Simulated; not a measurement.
BeS (zinc blende, space group No. 216), plane-wave PAW LDA, all energies at zero smearing, with the estimated change up to a 700 eV cutoff added, with one set of potentials and settings (totals compare only within such a set). Cell of 2 atoms (1 Be, 1 S): -960.020 eV.

```csv
element,reference phase,E (eV/atom)
Be,"P6_3/mmc, 2 atoms in the cell",-88.2331
S,"Fddd, 32 atoms in the cell",-869.4936
```

Formation energy per atom, worked out: (-960.020 − 1×(-88.2331) − 1×(-869.4936))/2 = -1.147 eV/atom (-111 kJ per mol of atoms), at 0 K, without zero-point energy or fitted corrections.

Measured, for comparison: ΔH_f (eV/atom) -1.21 [room temperature; 298 K; as given in Yubo Zhang, Daniil A. Kitchaev, Julia Yang et al., npj Computational Materials (2018), doi:10.1038/s41524-018-0065-z] against -1.15. The calculation is for a static lattice.

Space group F-43m (zinc blende). The LDA relaxation kept the symmetry of its start. The references are the lowest solids computed at this level, not always the standard phases.

Potentials: the earlier of the program's two PAW sets. The files were generated under PBE; for other functionals the program regenerates the frozen cores, and for LDA and PBEsol the local potential too.
